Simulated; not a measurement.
**Question.** CaF$_{2}$ (fluorite, space group No. 225) is relaxed with PBEsol in a plane-wave PAW code. What lattice parameters of the conventional cell result?

**Answer.** a = 5.421 Å.

**Question.** Is it a metal or does it have a gap at this level?

**Answer.** A gap of 7.25 eV, indirect.

Measured, for comparison: gap (eV) 11.80 [indirect; temperature not stated; as given in E. Cadelano, G. Cappellini, The European Physical Journal B (2011), arXiv:1107.5962] against 7.25; a (Å) 5.466 [temperature not stated; as given in M. Råsander, M. A. Moram, The Journal of Chemical Physics (2015), arXiv:1505.02379] against 5.421. The calculation is for a static lattice.

Space group Fm-3m (fluorite). The PBEsol relaxation kept the symmetry of its start.

Potentials: the later of the program's two PAW sets.
